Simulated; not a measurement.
Problem. C (diamond, space group No. 227) is relaxed with plane-wave PAW r²SCAN. What lattice parameters of the conventional cell result?

Solution. a = 3.560 Å.

Problem. Is it a metal or does it have a gap at this level?

Solution. A gap of 4.36 eV, indirect.

Measured, for comparison: gap (eV) 5.48 [0 K or low temperature; as given in arXiv:1206.3780] against 4.36; a (Å) 3.553 [static lattice; 0 K; as given in Daniel Mejia-Rodriguez, S. B. Trickey, Physical review. B. (2018), arXiv:1807.09216] against 3.560. The calculation is for a static lattice.

Space group Fd-3m (diamond). The r²SCAN relaxation kept the symmetry of its start.

Potentials: the later of the program's two PAW sets.
